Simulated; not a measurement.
A calculation on rock-salt MgSe returned lattice constant a 5.572 Å, bulk modulus 63.1 GPa.

For reference: lattice constant a 5.46 Å (measured, room temperature, no zero-point or thermal correction; as tabulated in Lucero et al. (2012), arXiv:1111.4515).

Which level of theory produced these numbers?
(A) PBEsol
(B) LDA
(C) Hartree–Fock
(D) HSE06

C, Hartree–Fock

The others give: LDA 5.391 Å, 69.1 GPa; HSE06 5.465 Å, 66.3 GPa; PBEsol 5.450 Å, 64.7 GPa.

Unless a cell is named, each level is at its own relaxed cell (Hartree–Fock 21.63, HSE06 20.40, LDA 19.59, PBEsol 20.23 Å³/atom).

The program's density-functional and Hartree–Fock values are scalar-relativistic unless marked +SOC, with PAW data made under PBE.
